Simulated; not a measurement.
**CH2N (quartet): PBE, BLYP, r2SCAN, B97M-V, PBE0, B3LYP over vertical spin and charge gaps, def2-QZVPP**

Aim: run CH2N (quartet) with these functionals over vertical spin and charge gaps, and hold them against the top wave-function level at the same points.

The runs use an electronic-structure code, Gaussian basis; def2-QZVPP, all electrons in the functionals.

To be run: PBE, BLYP, r2SCAN, B97M-V, PBE0, B3LYP, at charge 0, quartet; charge 0, doublet; charge 0, sextet; charge 1, triplet; charge 1, quintet.

## 1. The geometry

The geometry is a PBE0/def2-TZVP stationary point (not a proven minimum).

4 atoms, charge 0, spin multiplicity 4.

Atoms are counted from 1 here; the program's logs count them from 0.

Bond lengths: N1–C2 1.483 Å, C2–H3 1.088 Å, C2–H4 1.088 Å. Angles: N1–C2–H3 115.8°, N1–C2–H4 115.8°, H3–C2–H4 117.5°.

Geometry (Å):

```xyz
4

N    -0.0315    0.0000    0.7755
C     0.0708    0.0000   -0.7036
H    -0.2030   -0.9302   -1.1965
H    -0.2030    0.9302   -1.1966
```

No dispersion term is added; B97M-V holds VV10 nonlocal correlation. B3LYP takes the VWN-RPA correlation.

The geometry shown and the zero of energy belong to the point charge 0, quartet. The yardstick, UCCSD(T), and other wave-function levels (R restricted, U unrestricted, valence and pair active spaces) come from earlier runs.

## 2. PBE, charge 0, quartet

in.yaml reads:

```yaml
crystal:
  periodic: [false, false, false]
  atoms:
    - {symbol: N, position_ang: [-0.031501, 0.000001, 0.775533]}
    - {symbol: C, position_ang: [0.070814, -0.000001, -0.703585]}
    - {symbol: H, position_ang: [-0.203041, -0.930186, -1.196548]}
    - {symbol: H, position_ang: [-0.203042, 0.930183, -1.196550]}
basis:
  gaussian: {orbitals: "def2-QZVPP.json"}
magnetization: {spin_polarized: true, initial_magnetization: 3}
hamiltonian: {xc: {name: PBE}}
output: {orbitals: {seedname: orbitals}}
```

Run with:

```sh
$ dft run in.yaml --threads 1 --pin off --events-out ev --progress --plain --max-ram 2393MiB
```

The program printed (excerpt; [...] marks lines left out):

```text
Functional definition: PBE
  name "PBE"
  cite "Perdew, Burke & Ernzerhof, Phys. Rev. Lett. 77, 3865 (1996) doi:10.1103/PhysRevLett.77.3865"
  parent pbe
[...]
470 factors; their error is unknown
[...]
mean field -2551.32623042 eV, -93.7595096167 hartree, gradient 5.0e-5 eV, S^2 3.756828; 0 other end points of the search recorded, 0 dependent functions left out
reference -2551.32626999 eV, -93.7595110710 hartree; 9, 6 occupied and 165, 168 virtual orbitals, 470 factors
Total energy: -2551.32626999 eV, -93.7595110710 hartree
```

Run time: 2.6 s. Hardware: 1 thread of Arm Neoverse V2, shared host.

From the report: ⟨S²⟩ of the determinant 3.757 (pure quartet: 3.75).

## 3. PBE, charge 0, doublet

Changes to in.yaml since step 2:

```diff
@@ -9,3 +9,3 @@
   gaussian: {orbitals: "def2-QZVPP.json"}
-magnetization: {spin_polarized: true, initial_magnetization: 3}
+magnetization: {spin_polarized: true, initial_magnetization: 1}
 hamiltonian: {xc: {name: PBE}}
```

The command is unchanged.

The program printed (excerpt; [...] marks lines left out):

```text
Functional definition: PBE
  name "PBE"
  cite "Perdew, Burke & Ernzerhof, Phys. Rev. Lett. 77, 3865 (1996) doi:10.1103/PhysRevLett.77.3865"
  parent pbe
[...]
470 factors; their error is unknown
[...]
mean field -2553.93555824 eV, -93.8554006457 hartree, gradient 3.4e-5 eV, S^2 0.788510; 2 other end points of the search recorded, 0 dependent functions left out
reference -2553.93559423 eV, -93.8554019683 hartree; 8, 7 occupied and 166, 167 virtual orbitals, 470 factors
Total energy: -2553.93559423 eV, -93.8554019683 hartree
```

Wall time 3.3 s (1 thread of Arm Neoverse V2, shared host).

From the report: ⟨S²⟩ of the determinant 0.789 (pure doublet: 0.75).

From charge 0, quartet: -251.8 kJ/mol.

## 4. PBE, charge 0, sextet

Changes to in.yaml since step 3:

```diff
@@ -9,3 +9,3 @@
   gaussian: {orbitals: "def2-QZVPP.json"}
-magnetization: {spin_polarized: true, initial_magnetization: 1}
+magnetization: {spin_polarized: true, initial_magnetization: 5}
 hamiltonian: {xc: {name: PBE}}
```

Launched as before.

The program printed (excerpt; [...] marks lines left out):

```text
Functional definition: PBE
  name "PBE"
  cite "Perdew, Burke & Ernzerhof, Phys. Rev. Lett. 77, 3865 (1996) doi:10.1103/PhysRevLett.77.3865"
  parent pbe
[...]
470 factors; their error is unknown
[...]
mean field -2541.91449217 eV, -93.4136346157 hartree, gradient 3.0e-6 eV, S^2 8.754109; 10 other end points of the search recorded, 0 dependent functions left out
reference -2541.91452719 eV, -93.4136359029 hartree; 10, 5 occupied and 164, 169 virtual orbitals, 470 factors
Total energy: -2541.91452719 eV, -93.4136359029 hartree
```

Wall time 19 s (1 thread of Arm Neoverse V2, shared host); peak memory 0.29 GiB.

From the report: ⟨S²⟩ of the determinant 8.754 (pure sextet: 8.75).

From charge 0, quartet: +908.1 kJ/mol.

## 5. PBE, charge 1, triplet

Changes to in.yaml since step 4:

```diff
@@ -9,3 +9,4 @@
   gaussian: {orbitals: "def2-QZVPP.json"}
-magnetization: {spin_polarized: true, initial_magnetization: 5}
+total_charge: 1
+magnetization: {spin_polarized: true, initial_magnetization: 2}
 hamiltonian: {xc: {name: PBE}}
```

Launched as before.

The program printed (excerpt; [...] marks lines left out):

```text
Functional definition: PBE
  name "PBE"
  cite "Perdew, Burke & Ernzerhof, Phys. Rev. Lett. 77, 3865 (1996) doi:10.1103/PhysRevLett.77.3865"
  parent pbe
[...]
470 factors; their error is unknown
[...]
mean field -2542.31305745 eV, -93.4282816196 hartree, gradient 2.1e-5 eV, S^2 2.004940; 3 other end points of the search recorded, 0 dependent functions left out
reference -2542.31308781 eV, -93.4282827355 hartree; 8, 6 occupied and 166, 168 virtual orbitals, 470 factors
Total energy: -2542.31308781 eV, -93.4282827355 hartree
```

It took 4.7 s on 1 thread of Arm Neoverse V2, shared host.

From the report: ⟨S²⟩ of the determinant 2.005 (pure triplet: 2.00).

From charge 0, quartet: +869.6 kJ/mol.

## 6. PBE, charge 1, quintet

Changes to in.yaml since step 5:

```diff
@@ -10,3 +10,3 @@
 total_charge: 1
-magnetization: {spin_polarized: true, initial_magnetization: 2}
+magnetization: {spin_polarized: true, initial_magnetization: 4}
 hamiltonian: {xc: {name: PBE}}
```

Same command.

The program printed (excerpt; [...] marks lines left out):

```text
Functional definition: PBE
  name "PBE"
  cite "Perdew, Burke & Ernzerhof, Phys. Rev. Lett. 77, 3865 (1996) doi:10.1103/PhysRevLett.77.3865"
  parent pbe
[...]
470 factors; their error is unknown
[...]
mean field -2538.62250617 eV, -93.2926563616 hartree, gradient 1.4e-5 eV, S^2 6.003851; 0 other end points of the search recorded, 0 dependent functions left out
reference -2538.62254144 eV, -93.2926576577 hartree; 9, 5 occupied and 165, 169 virtual orbitals, 470 factors
Total energy: -2538.62254144 eV, -93.2926576577 hartree
```

Run time: 2.4 s. Hardware: 1 thread of Arm Neoverse V2, shared host.

From the report: ⟨S²⟩ of the determinant 6.004 (pure quintet: 6.00).

From charge 0, quartet: +1225.7 kJ/mol.

## 7. BLYP, charge 0, quartet

Changes to in.yaml since step 6:

```diff
@@ -9,5 +9,3 @@
   gaussian: {orbitals: "def2-QZVPP.json"}
-total_charge: 1
-magnetization: {spin_polarized: true, initial_magnetization: 4}
-hamiltonian: {xc: {name: PBE}}
-output: {orbitals: {seedname: orbitals}}
+magnetization: {spin_polarized: true, initial_magnetization: 3}
+hamiltonian: {xc: {name: BLYP}}
```

Launched as before.

The program printed (excerpt; [...] marks lines left out):

```text
Functional definition: BLYP
  name "BLYP"
  cite "Becke, Phys. Rev. A 38, 3098 (1988) doi:10.1103/PhysRevA.38.3098"
  cite "Lee, Yang & Parr, Phys. Rev. B 37, 785 (1988) doi:10.1103/PhysRevB.37.785"
[...]
470 factors; their error is unknown
[...]
mean field -2553.84553459 eV, -93.8520923376 hartree, gradient 5.2e-5 eV, S^2 3.756171; 0 other end points of the search recorded, 0 dependent functions left out
reference -2553.84582509 eV, -93.8521030133 hartree; 9, 6 occupied and 165, 168 virtual orbitals, 470 factors
Total energy: -2553.84582509 eV, -93.8521030133 hartree
```

Run time: 2.7 s. Hardware: 1 thread of Arm Neoverse V2, shared host.

From the report: ⟨S²⟩ of the determinant 3.756 (pure quartet: 3.75).

## 8. BLYP, charge 0, doublet

Changes to in.yaml since step 7:

```diff
@@ -9,3 +9,3 @@
   gaussian: {orbitals: "def2-QZVPP.json"}
-magnetization: {spin_polarized: true, initial_magnetization: 3}
+magnetization: {spin_polarized: true, initial_magnetization: 1}
 hamiltonian: {xc: {name: BLYP}}
```

Same command.

The program printed (excerpt; [...] marks lines left out):

```text
Functional definition: BLYP
  name "BLYP"
  cite "Becke, Phys. Rev. A 38, 3098 (1988) doi:10.1103/PhysRevA.38.3098"
  cite "Lee, Yang & Parr, Phys. Rev. B 37, 785 (1988) doi:10.1103/PhysRevB.37.785"
[...]
470 factors; their error is unknown
[...]
mean field -2556.54009978 eV, -93.9511157816 hartree, gradient 3.5e-5 eV, S^2 0.782239; 0 other end points of the search recorded, 0 dependent functions left out
reference -2556.54037974 eV, -93.9511260700 hartree; 8, 7 occupied and 166, 167 virtual orbitals, 470 factors
Total energy: -2556.54037974 eV, -93.9511260700 hartree
```

Wall time 3 s (1 thread of Arm Neoverse V2, shared host).

From the report: ⟨S²⟩ of the determinant 0.782 (pure doublet: 0.75).

From charge 0, quartet: -260.0 kJ/mol.

## 9. BLYP, charge 0, sextet

Changes to in.yaml since step 8:

```diff
@@ -9,3 +9,3 @@
   gaussian: {orbitals: "def2-QZVPP.json"}
-magnetization: {spin_polarized: true, initial_magnetization: 1}
+magnetization: {spin_polarized: true, initial_magnetization: 5}
 hamiltonian: {xc: {name: BLYP}}
```

Launched as before.

The program printed (excerpt; [...] marks lines left out):

```text
Functional definition: BLYP
  name "BLYP"
  cite "Becke, Phys. Rev. A 38, 3098 (1988) doi:10.1103/PhysRevA.38.3098"
  cite "Lee, Yang & Parr, Phys. Rev. B 37, 785 (1988) doi:10.1103/PhysRevB.37.785"
[...]
470 factors; their error is unknown
[...]
mean field -2544.35496096 eV, -93.5033201895 hartree, gradient 1.1e-5 eV, S^2 8.754348; 11 other end points of the search recorded, 0 dependent functions left out
reference -2544.35523685 eV, -93.5033303282 hartree; 10, 5 occupied and 164, 169 virtual orbitals, 470 factors
Total energy: -2544.35523685 eV, -93.5033303282 hartree
```

Run time: 16 s. Hardware: 1 thread of Arm Neoverse V2, shared host; peak memory 0.28 GiB.

From the report: ⟨S²⟩ of the determinant 8.754 (pure sextet: 8.75).

From charge 0, quartet: +915.7 kJ/mol.

## 10. BLYP, charge 1, triplet

Changes to in.yaml since step 9:

```diff
@@ -9,3 +9,4 @@
   gaussian: {orbitals: "def2-QZVPP.json"}
-magnetization: {spin_polarized: true, initial_magnetization: 5}
+total_charge: 1
+magnetization: {spin_polarized: true, initial_magnetization: 2}
 hamiltonian: {xc: {name: BLYP}}
```

The command is unchanged.

The program printed (excerpt; [...] marks lines left out):

```text
Functional definition: BLYP
  name "BLYP"
  cite "Becke, Phys. Rev. A 38, 3098 (1988) doi:10.1103/PhysRevA.38.3098"
  cite "Lee, Yang & Parr, Phys. Rev. B 37, 785 (1988) doi:10.1103/PhysRevB.37.785"
[...]
470 factors; their error is unknown
[...]
mean field -2545.01928550 eV, -93.5277336659 hartree, gradient 6.3e-5 eV, S^2 2.004280; 1 other end points of the search recorded, 0 dependent functions left out
reference -2545.01951856 eV, -93.5277422308 hartree; 8, 6 occupied and 166, 168 virtual orbitals, 470 factors
Total energy: -2545.01951856 eV, -93.5277422308 hartree
```

Wall time 4.6 s (1 thread of Arm Neoverse V2, shared host).

From the report: ⟨S²⟩ of the determinant 2.004 (pure triplet: 2.00).

From charge 0, quartet: +851.6 kJ/mol.

## 11. BLYP, charge 1, quintet

Changes to in.yaml since step 10:

```diff
@@ -10,3 +10,3 @@
 total_charge: 1
-magnetization: {spin_polarized: true, initial_magnetization: 2}
+magnetization: {spin_polarized: true, initial_magnetization: 4}
 hamiltonian: {xc: {name: BLYP}}
```

Launched as before.

The program printed (excerpt; [...] marks lines left out):

```text
Functional definition: BLYP
  name "BLYP"
  cite "Becke, Phys. Rev. A 38, 3098 (1988) doi:10.1103/PhysRevA.38.3098"
  cite "Lee, Yang & Parr, Phys. Rev. B 37, 785 (1988) doi:10.1103/PhysRevB.37.785"
[...]
470 factors; their error is unknown
[...]
mean field -2541.13646385 eV, -93.3850426022 hartree, gradient 2.1e-5 eV, S^2 6.003883; 3 other end points of the search recorded, 0 dependent functions left out
reference -2541.13671039 eV, -93.3850516627 hartree; 9, 5 occupied and 165, 169 virtual orbitals, 470 factors
Total energy: -2541.13671039 eV, -93.3850516627 hartree
```

Run time: 5.5 s. Hardware: 1 thread of Arm Neoverse V2, shared host.

From the report: ⟨S²⟩ of the determinant 6.004 (pure quintet: 6.00).

From charge 0, quartet: +1226.2 kJ/mol.

## 12. r2SCAN, charge 0, quartet

Changes to in.yaml since step 11:

```diff
@@ -9,4 +9,3 @@
   gaussian: {orbitals: "def2-QZVPP.json"}
-total_charge: 1
-magnetization: {spin_polarized: true, initial_magnetization: 4}
-hamiltonian: {xc: {name: BLYP}}
+magnetization: {spin_polarized: true, initial_magnetization: 3}
+hamiltonian: {xc: {name: r2SCAN}}
```

The command is unchanged.

The program printed (excerpt; [...] marks lines left out):

```text
Functional definition: r2SCAN
  name "r2SCAN"
  cite "Furness, Kaplan, Ning, Perdew & Sun, J. Phys. Chem. Lett. 11, 8208 (2020) doi:10.1021/acs.jpclett.0c02405"
  cite "Furness, Kaplan, Ning, Perdew & Sun, J. Phys. Chem. Lett. 11, 9248 (2020) doi:10.1021/acs.jpclett.0c03077"
  parent r2scan
[...]
470 factors; their error is unknown
[...]
mean field -2553.35524215 eV, -93.8340744225 hartree, gradient 3.9e-5 eV, S^2 3.763521; 0 other end points of the search recorded, 0 dependent functions left out
reference -2553.35525514 eV, -93.8340748999 hartree; 9, 6 occupied and 165, 168 virtual orbitals, 470 factors
Total energy: -2553.35525514 eV, -93.8340748999 hartree
```

It took 5.5 s on 1 thread of Arm Neoverse V2, shared host.

From the report: ⟨S²⟩ of the determinant 3.764 (pure quartet: 3.75).

## 13. r2SCAN, charge 0, doublet

Changes to in.yaml since step 12:

```diff
@@ -9,3 +9,3 @@
   gaussian: {orbitals: "def2-QZVPP.json"}
-magnetization: {spin_polarized: true, initial_magnetization: 3}
+magnetization: {spin_polarized: true, initial_magnetization: 1}
 hamiltonian: {xc: {name: r2SCAN}}
```

Same command.

The program printed (excerpt; [...] marks lines left out):

```text
Functional definition: r2SCAN
  name "r2SCAN"
  cite "Furness, Kaplan, Ning, Perdew & Sun, J. Phys. Chem. Lett. 11, 8208 (2020) doi:10.1021/acs.jpclett.0c02405"
  cite "Furness, Kaplan, Ning, Perdew & Sun, J. Phys. Chem. Lett. 11, 9248 (2020) doi:10.1021/acs.jpclett.0c03077"
  parent r2scan
[...]
470 factors; their error is unknown
[...]
mean field -2555.57638008 eV, -93.9156997359 hartree, gradient 7.7e-5 eV, S^2 0.935126; 2 other end points of the search recorded, 0 dependent functions left out
reference -2555.57639222 eV, -93.9157001822 hartree; 8, 7 occupied and 166, 167 virtual orbitals, 470 factors
Total energy: -2555.57639222 eV, -93.9157001822 hartree
```

Run time: 7.5 s. Hardware: 1 thread of Arm Neoverse V2, shared host.

From the report: ⟨S²⟩ of the determinant 0.935 (pure doublet: 0.75).

From charge 0, quartet: -214.3 kJ/mol.

## 14. r2SCAN, charge 0, sextet

Changes to in.yaml since step 13:

```diff
@@ -9,3 +9,3 @@
   gaussian: {orbitals: "def2-QZVPP.json"}
-magnetization: {spin_polarized: true, initial_magnetization: 1}
+magnetization: {spin_polarized: true, initial_magnetization: 5}
 hamiltonian: {xc: {name: r2SCAN}}
```

Launched as before.

The program printed (excerpt; [...] marks lines left out):

```text
Functional definition: r2SCAN
  name "r2SCAN"
  cite "Furness, Kaplan, Ning, Perdew & Sun, J. Phys. Chem. Lett. 11, 8208 (2020) doi:10.1021/acs.jpclett.0c02405"
  cite "Furness, Kaplan, Ning, Perdew & Sun, J. Phys. Chem. Lett. 11, 9248 (2020) doi:10.1021/acs.jpclett.0c03077"
  parent r2scan
[...]
470 factors; their error is unknown
[...]
mean field -2544.01096400 eV, -93.4906785345 hartree, gradient 7.0e-6 eV, S^2 8.759295; 3 other end points of the search recorded, 0 dependent functions left out
reference -2544.01097614 eV, -93.4906789807 hartree; 10, 5 occupied and 164, 169 virtual orbitals, 470 factors
Total energy: -2544.01097614 eV, -93.4906789807 hartree
```

Run time: 18 s. Hardware: 1 thread of Arm Neoverse V2, shared host; peak memory 0.29 GiB.

From the report: ⟨S²⟩ of the determinant 8.759 (pure sextet: 8.75).

From charge 0, quartet: +901.6 kJ/mol.

## 15. r2SCAN, charge 1, triplet

Changes to in.yaml since step 14:

```diff
@@ -9,3 +9,4 @@
   gaussian: {orbitals: "def2-QZVPP.json"}
-magnetization: {spin_polarized: true, initial_magnetization: 5}
+total_charge: 1
+magnetization: {spin_polarized: true, initial_magnetization: 2}
 hamiltonian: {xc: {name: r2SCAN}}
```

The command is unchanged.

The program printed (excerpt; [...] marks lines left out):

```text
Functional definition: r2SCAN
  name "r2SCAN"
  cite "Furness, Kaplan, Ning, Perdew & Sun, J. Phys. Chem. Lett. 11, 8208 (2020) doi:10.1021/acs.jpclett.0c02405"
  cite "Furness, Kaplan, Ning, Perdew & Sun, J. Phys. Chem. Lett. 11, 9248 (2020) doi:10.1021/acs.jpclett.0c03077"
  parent r2scan
[...]
470 factors; their error is unknown
[...]
mean field -2544.06575032 eV, -93.4926918944 hartree, gradient 8.5e-5 eV, S^2 2.010506; 2 other end points of the search recorded, 0 dependent functions left out
reference -2544.06575967 eV, -93.4926922381 hartree; 8, 6 occupied and 166, 168 virtual orbitals, 470 factors
Total energy: -2544.06575967 eV, -93.4926922381 hartree
```

Wall time 7 s (1 thread of Arm Neoverse V2, shared host).

From the report: ⟨S²⟩ of the determinant 2.011 (pure triplet: 2.00).

From charge 0, quartet: +896.3 kJ/mol.

## 16. r2SCAN, charge 1, quintet

Changes to in.yaml since step 15:

```diff
@@ -10,3 +10,3 @@
 total_charge: 1
-magnetization: {spin_polarized: true, initial_magnetization: 2}
+magnetization: {spin_polarized: true, initial_magnetization: 4}
 hamiltonian: {xc: {name: r2SCAN}}
```

Same command.

The program printed (excerpt; [...] marks lines left out):

```text
Functional definition: r2SCAN
  name "r2SCAN"
  cite "Furness, Kaplan, Ning, Perdew & Sun, J. Phys. Chem. Lett. 11, 8208 (2020) doi:10.1021/acs.jpclett.0c02405"
  cite "Furness, Kaplan, Ning, Perdew & Sun, J. Phys. Chem. Lett. 11, 9248 (2020) doi:10.1021/acs.jpclett.0c03077"
  parent r2scan
[...]
470 factors; their error is unknown
[...]
mean field -2540.86570339 eV, -93.3750923390 hartree, gradient 4.7e-5 eV, S^2 6.007872; 0 other end points of the search recorded, 0 dependent functions left out
reference -2540.86571439 eV, -93.3750927432 hartree; 9, 5 occupied and 165, 169 virtual orbitals, 470 factors
Total energy: -2540.86571439 eV, -93.3750927432 hartree
```

It took 5.5 s on 1 thread of Arm Neoverse V2, shared host.

From the report: ⟨S²⟩ of the determinant 6.008 (pure quintet: 6.00).

From charge 0, quartet: +1205.1 kJ/mol.

## 17. B97M-V, charge 0, quartet

Changes to in.yaml since step 16:

```diff
@@ -9,4 +9,3 @@
   gaussian: {orbitals: "def2-QZVPP.json"}
-total_charge: 1
-magnetization: {spin_polarized: true, initial_magnetization: 4}
-hamiltonian: {xc: {name: r2SCAN}}
+magnetization: {spin_polarized: true, initial_magnetization: 3}
+hamiltonian: {xc: {name: B97M-V}}
```

The command is unchanged.

The program printed (excerpt; [...] marks lines left out):

```text
Functional definition: B97M-V
  name "B97M-V"
  cite "Mardirossian & Head-Gordon, J. Chem. Phys. 142, 074111 (2015) doi:10.1063/1.4907719"
  cite "Becke, J. Chem. Phys. 107, 8554 (1997) doi:10.1063/1.475007"
  cite "Vydrov & Van Voorhis, J. Chem. Phys. 133, 244103 (2010) doi:10.1063/1.3521275"
  # Of w^i u^j: cxij and so on, Table III.
[...]
  gx(w, u) = cx00 + cx01*u + cx02*u^2 + (cx10 + cx11*u)*w
[...]
  gos(w, u) = cos00 + cos01*u + cos03*u^3 + cos10*w + cos32*w^3*u^2
[...]
      + integral(e_c_pw_mod_opposite_spin*gos(b97_w_opposite, b97_u_opposite)) + vv10(b, c)
470 factors; their error is unknown
[...]
mean field -2554.35540138 eV, -93.8708295966 hartree, gradient 2.2e-5 eV, S^2 3.762551; 0 other end points of the search recorded, 0 dependent functions left out
reference -2554.35545339 eV, -93.8708315077 hartree; 9, 6 occupied and 165, 168 virtual orbitals, 470 factors
Total energy: -2554.35545339 eV, -93.8708315077 hartree
```

Run time: 9.5 s. Hardware: 1 thread of Arm Neoverse V2, shared host; peak memory 0.27 GiB.

From the report: ⟨S²⟩ of the determinant 3.763 (pure quartet: 3.75).

## 18. B97M-V, charge 0, doublet

Changes to in.yaml since step 17:

```diff
@@ -9,3 +9,3 @@
   gaussian: {orbitals: "def2-QZVPP.json"}
-magnetization: {spin_polarized: true, initial_magnetization: 3}
+magnetization: {spin_polarized: true, initial_magnetization: 1}
 hamiltonian: {xc: {name: B97M-V}}
```

Launched as before.

The program printed (excerpt; [...] marks lines left out):

```text
Functional definition: B97M-V
  name "B97M-V"
  cite "Mardirossian & Head-Gordon, J. Chem. Phys. 142, 074111 (2015) doi:10.1063/1.4907719"
  cite "Becke, J. Chem. Phys. 107, 8554 (1997) doi:10.1063/1.475007"
  cite "Vydrov & Van Voorhis, J. Chem. Phys. 133, 244103 (2010) doi:10.1063/1.3521275"
  # Of w^i u^j: cxij and so on, Table III.
[...]
  gx(w, u) = cx00 + cx01*u + cx02*u^2 + (cx10 + cx11*u)*w
[...]
  gos(w, u) = cos00 + cos01*u + cos03*u^3 + cos10*w + cos32*w^3*u^2
[...]
      + integral(e_c_pw_mod_opposite_spin*gos(b97_w_opposite, b97_u_opposite)) + vv10(b, c)
470 factors; their error is unknown
[...]
mean field -2556.69445536 eV, -93.9567882449 hartree, gradient 1.7e-5 eV, S^2 0.880534; 2 other end points of the search recorded, 0 dependent functions left out
reference -2556.69450447 eV, -93.9567900494 hartree; 8, 7 occupied and 166, 167 virtual orbitals, 470 factors
Total energy: -2556.69450447 eV, -93.9567900494 hartree
```

Run time: 11 s. Hardware: 1 thread of Arm Neoverse V2, shared host; peak memory 0.27 GiB.

From the report: ⟨S²⟩ of the determinant 0.881 (pure doublet: 0.75).

From charge 0, quartet: -225.7 kJ/mol.

(Part 1 of 2 ends here.)
